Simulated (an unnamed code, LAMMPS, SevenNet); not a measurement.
Rock-salt CaO, zone-centre TO phonon frequency

Reference value: 311 cm⁻¹ (measured, temperature not stated, no zero-point or thermal correction; as tabulated in Roshan et al. (2021), arXiv:2110.13857).

What do ionic model matsui1994, SevenNet-0, LDA, PBE, r²SCAN, PBE0, Hartree–Fock give, and how far is each from the reference?


```csv
level (code),value (cm⁻¹),cell (Å³/atom),difference (%)
"ionic model matsui1994 (rigid ions, LAMMPS)",448,13.49,+44
SevenNet-0,235,14.16,-24
LDA (unnamed code),291,13.04,-6.4
PBE (unnamed code),255,14.09,-18.0
r²SCAN (unnamed code),283,13.78,-9.0
PBE0 (unnamed code),279,13.80,-10.3
Hartree–Fock (unnamed code),298,14.33,-4.2
```

Closest of the ranked levels: Hartree–Fock (-4.2 %). Among them ionic model matsui1994 (+44 %) misses by most.

The reference isn't brought to a static lattice, while the calculations are for one, so the differences are not the levels' errors alone.  Each level is taken at its own relaxed cell. Cutoffs and k meshes differ between the levels. The unnamed code's density-functional and Hartree–Fock values are scalar-relativistic unless marked +SOC, with PAW data made under PBE.

Empirical potentials (ionic model matsui1994) are fitted to chosen data: where that held the value shown, agreement is built in, and what lay outside the fit can be far off. Machine-learned potentials (SevenNet-0) are trained on DFT data: a solid inside that data is no test of them.

Differences are worked out from the printed values.

The unnamed code is a program for electronic structure.
